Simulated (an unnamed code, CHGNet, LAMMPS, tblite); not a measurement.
# Elastic constant C12 of zinc-blende ZnS: levels of theory against measurement

Reference value: 62.7 GPa (measured, temperature not stated, not corrected to a static lattice, our sources range from 62.7 to 65.0; as tabulated in Oses et al. (2018), arXiv:1811.08464).

```tsv
level (code)	value (GPa)	cell (Å³/atom)	difference (%)
ionic model grunwald2012 (rigid ions, LAMMPS)	73.7	20.54	+17.5
GFN1-xTB (tblite)	43.3	22.43	-31
CHGNet-r²SCAN	64.6	19.56	+3.0
LDA (unnamed code)	71.4	18.57	+13.9
PBE (unnamed code)	55.8	20.16	-11.0
PBEsol (unnamed code)	64.8	19.21	+3.3
r²SCAN (unnamed code)	64.2	19.56	+2.4
HSE06 (unnamed code)	60.9	19.96	-2.9
PBE0 (unnamed code)	61.9	19.90	-1.3
```

The reference's temperature isn't stated, so close values are not ranked against it. Off by more than 25 %, or 35 % on the side where a correction would as a rule narrow the miss (bounds picked here): GFN1-xTB (-31 %).

The reference isn't brought to a static lattice, while the calculations are for one, so the differences are not the levels' errors alone.  GFN1-xTB: the method was fitted mainly to molecules. GFN1-xTB: the run uses a supercell at the zone centre in place of a k mesh. Each level is taken at its own relaxed cell. Cutoffs and k meshes differ between the levels. The unnamed code's density-functional and Hartree–Fock values are scalar-relativistic unless marked +SOC, with PAW data made under PBE.

Empirical potentials (ionic model grunwald2012) are fitted to chosen data: where that held the value shown, agreement is built in, and what lay outside the fit can be far off. Machine-learned potentials (CHGNet-r²SCAN) are trained on DFT data: a solid inside that data is no test of them.

Differences are worked out from the printed values.

The unnamed code is an electronic-structure program.
